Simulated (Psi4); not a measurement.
# NS (Mononitrogen monosulfide) at UB3LYP/6-31G(d) (Cartesian functions)

What is the vertical doublet–quartet gap of NS (Mononitrogen monosulfide) at UB3LYP/6-31G* (Cartesian functions)? The job is set up through a Python script.

Program for the calculation: Psi4 1.11.

5 further runs of the same task are left out: 5 that didn't finish.

**What was measured.**

From NIST CCCBDB, for the gas: dipole moment 1.81 D.

The results are compared with them further down.

### Step 1. The system as given

NS has 2 atoms, charge 0, and is taken as a doublet. As SMILES, `[N]=S`. The shape is that of a PBE0-D4/def2-TZVP optimisation.

Bond lengths: N1–S2 1.486 Å.

### Step 2. Energy and gradient at UB3LYP/6-31G(d) (Cartesian functions)

The input, job.py:

```python
import psi4

psi4.set_memory('2200 MB')
psi4.set_num_threads(1)
psi4.core.set_output_file('run.log', False)

molecule = psi4.geometry("""
0 2
N      0.000000     0.000000    -0.011220
S      0.000000     0.000000     1.474400
symmetry c1
no_reorient
no_com
""")

options = {'basis': '6-31G*', 'reference': 'uks', 'puream': False, 'e_convergence': 1e-09, 'd_convergence': 1e-08, 'scf_type': 'pk', 'dft_radial_points': 99, 'dft_spherical_points': 590, 'maxiter': 100}
psi4.set_options(options)

energy_value, wavefunction = psi4.gradient("b3lyp", return_wfn=True)
psi4.oeprop(wavefunction, "DIPOLE", "LOWDIN_CHARGES", "QUADRUPOLE")
print('gradient / Eh bohr^-1')
print(energy_value.np.round(6))
print(f'energy = {wavefunction.energy():.10f} Eh')
for k, v in sorted(psi4.core.scalar_variables().items()):
    print(f'{k:45s} {v:18.10f}')
```

On the command line:

```bash
$ python job.py
```

run.log:

```text
[...]
  Running in c1 symmetry.
[...]
  Nuclear repulsion =   39.894352253631482
[...]
  Multiplicity = 2
[...]
  Nalpha       = 12
  Nbeta        = 11
[...]
    Number of basis functions: 34
[...]
   @UKS iter   1:  -452.65510664693579   -8.21387e-02   1.89534e-02 DIIS/ADIIS
[...]
   @UKS iter  13:  -452.85776901391176   -5.68434e-13   2.19893e-09 DIIS
[...]
   @S^2 Observed:                7.550042678E-01
[...]
    Orbital Energies [Eh]
    ---------------------
    Alpha Occupied:
       1A    -88.953361     2A    -14.412464     3A     -8.015775
       4A     -5.978055     5A     -5.977020     6A     -5.974564
       7A     -0.954459     8A     -0.606417     9A     -0.413870
      10A     -0.394539    11A     -0.387981    12A     -0.212549
    Alpha Virtual:
      13A     -0.130876    14A      0.050534    15A      0.254113
      16A      0.321366    17A      0.323660    18A      0.417720
      19A      0.635044    20A      0.662255    21A      0.676441
      22A      0.702131    23A      0.703271    24A      0.781067
      25A      0.783889    26A      1.042362    27A      1.153541
[...]
  @UKS Final Energy:  -452.85776901391176
   => Energetics <=
    Nuclear Repulsion Energy =             39.8943522536314816
    One-Electron Energy =                -702.6375638653296392
    Two-Electron Energy =                 236.0890502033210225
    DFT Exchange-Correlation Energy =     -26.2036076055346925
    Empirical Dispersion Energy =           0.0000000000000000
    VV10 Nonlocal Energy =                  0.0000000000000000
    Total Energy =                       -452.8577690139118204
[...]
  -Total Gradient:
     Atom            X                  Y                   Z
    ------   -----------------  -----------------  -----------------
       1       -0.000000000000     0.000000000000     0.033183386763
       2       -0.000000000000     0.000000000000    -0.033181681895
[...]
 Multipole Moments:
 ------------------------------------------------------------------------------------
     Multipole            Electronic (a.u.)      Nuclear  (a.u.)        Total (a.u.)
 ------------------------------------------------------------------------------------
 L = 1.  Multiply by 2.5417464519 to convert [e a0] to [Debye]
 Dipole X            :         -0.0000000            0.0000000           -0.0000000
 Dipole Y            :         -0.0000000            0.0000000           -0.0000000
 Dipole Z            :        -43.7505785           44.4309761            0.6803976
 Magnitude           :                                                    0.6803976
 L = 2.  Multiply by 1.3450342976 to convert [e a0^2] to [Debye ang]
 Quadrupole XX       :        -12.7923328            0.0000000          -12.7923328
 Quadrupole XY       :          0.6585758            0.0000000            0.6585758
[...]
```

On the terminal:

```text
gradient / Eh bohr^-1
[[-0.        0.        0.033183]
 [-0.        0.       -0.033182]]
energy = -452.8577690139 Eh
CURRENT ENERGY                                   -452.8577690139
CURRENT REFERENCE ENERGY                         -452.8577690139
DD SOLVATION ENERGY                                 0.0000000000
DFT FUNCTIONAL TOTAL ENERGY                      -452.8577690139
DFT TOTAL ENERGY                                 -452.8577690139
DFT VV10 ENERGY                                     0.0000000000
DFT XC ENERGY                                     -26.2036076055
GRID ELECTRONS ALPHA                               11.9999999858
GRID ELECTRONS BETA                                10.9999999733
GRID ELECTRONS TOTAL                               22.9999999592
NUCLEAR REPULSION ENERGY                           39.8943522536
ONE-ELECTRON ENERGY                              -702.6375638653
PCM POLARIZATION ENERGY                             0.0000000000
PE ENERGY                                           0.0000000000
SCF ITERATION ENERGY                             -452.8577690139
SCF ITERATIONS                                     13.0000000000
SCF TOTAL ENERGY                                 -452.8577690139
TWO-ELECTRON ENERGY                               236.0890502033
XC GRID RADIAL POINTS                              99.0000000000
XC GRID SPHERICAL POINTS                          590.0000000000
XC GRID TOTAL POINTS                           108752.0000000000
```

It took 9.9 s on 1 thread of Intel Xeon at 2.50GHz (Skylake/Cascade Lake), shared host; peak memory 0.31 GiB.

### Step 3. The quartet

The input, ns.xyz:

```xyz
2
NS
N      0.000000     0.000000    -0.011220
S      0.000000     0.000000     1.474400
```

The input, calc.py:

```python
import psi4

psi4.set_memory('2200 MB')
psi4.set_num_threads(1)
psi4.set_output_file('ns.out', False)

with open('ns.xyz') as f:
    atoms = ''.join(f.readlines()[2:])
m = psi4.geometry('0 4\n' + atoms + 'symmetry c1\nno_reorient\nno_com')

options = {'reference': 'uks', 'puream': False, 'e_convergence': 1e-09, 'd_convergence': 1e-08, 'scf_type': 'pk', 'dft_radial_points': 99, 'dft_spherical_points': 590, 'maxiter': 100}
psi4.set_options(options)

e_tot = psi4.gradient('b3lyp/6-31G*')
print('gradient / Eh bohr^-1')
print(e_tot.np.round(6))
```

On the command line:

```bash
$ python calc.py
```

ns.out:

```text
[...]
  Running in c1 symmetry.
[...]
  Nuclear repulsion =   39.894352253631482
[...]
  Multiplicity = 4
[...]
  Nalpha       = 13
  Nbeta        = 10
[...]
    Number of basis functions: 34
[...]
   @UKS iter   1:  -452.59465165758775   -2.16837e-02   1.44533e-02 DIIS/ADIIS
[...]
   @UKS iter  12:  -452.72116710352736   -3.41061e-13   1.47022e-09 DIIS
[...]
   @S^2 Observed:                3.758692664E+00
[...]
    Orbital Energies [Eh]
    ---------------------
    Alpha Occupied:
       1A    -88.952318     2A    -14.436516     3A     -8.011418
       4A     -5.980387     5A     -5.970390     6A     -5.970390
       7A     -0.977036     8A     -0.645479     9A     -0.462041
      10A     -0.427624    11A     -0.427624    12A     -0.226614
      13A     -0.226614
    Alpha Virtual:
      14A      0.048052    15A      0.257302    16A      0.328450
      17A      0.328450    18A      0.401494    19A      0.574865
      20A      0.642982    21A      0.642982    22A      0.707497
      23A      0.707497    24A      0.764093    25A      0.764093
[...]
  @UKS Final Energy:  -452.72116710352736
   => Energetics <=
    Nuclear Repulsion Energy =             39.8943522536314816
    One-Electron Energy =                -702.4484506927026359
    Two-Electron Energy =                 236.0642739676575275
    DFT Exchange-Correlation Energy =     -26.2313426321137193
    Empirical Dispersion Energy =           0.0000000000000000
    VV10 Nonlocal Energy =                  0.0000000000000000
    Total Energy =                       -452.7211671035273071
[...]
 Multipole Moments:
 ------------------------------------------------------------------------------------
     Multipole            Electronic (a.u.)      Nuclear  (a.u.)        Total (a.u.)
 ------------------------------------------------------------------------------------
 L = 1.  Multiply by 2.5417464519 to convert [e a0] to [Debye]
 Dipole X            :          0.0000000            0.0000000            0.0000000
 Dipole Y            :         -0.0000000            0.0000000           -0.0000000
 Dipole Z            :        -44.2781252           44.4309761            0.1528509
 Magnitude           :                                                    0.1528509
[...]
  -Total Gradient:
     Atom            X                  Y                   Z
    ------   -----------------  -----------------  -----------------
       1       -0.000000000000     0.000000000000     0.107229626146
       2       -0.000000000000    -0.000000000000    -0.107227925022
[...]
```

The script printed:

```text
gradient / Eh bohr^-1
[[-0.        0.        0.10723 ]
 [-0.       -0.       -0.107228]]
```

It took 12 s on 1 thread of Intel Xeon at 2.50GHz (Skylake/Cascade Lake), shared host; peak memory 0.31 GiB.

### Step 4. Results

At UB3LYP/6-31G* (Cartesian functions):

```
                                        quantity          value
                           doublet: total energy  -452.85777 Eh
                          doublet: dipole moment         1.73 D
     doublet: HOMO energy (highest over α and β)       -5.78 eV
      doublet: LUMO energy (lowest over α and β)       -3.56 eV
                                   doublet: ⟨S²⟩          0.755
               doublet: largest force on an atom     1.706 eV/Å
                           quartet: total energy  -452.72117 Eh
                          quartet: dipole moment         0.39 D
     quartet: HOMO energy (highest over α and β)       -6.17 eV
                                   quartet: ⟨S²⟩          3.759
               quartet: largest force on an atom     5.514 eV/Å
vertical energy of the quartet above the doublet       3.717 eV
```

At this shape the quartet lies 3.72 eV (86 kcal/mol) above the doublet. The largest force (doublet) is 1.71 eV/Å: the shape isn't a stationary point for this species at this level. Experiment gives 1.81 D for the dipole moment (NIST CCCBDB), so the computed value is 0.08 D (4 %) too low.
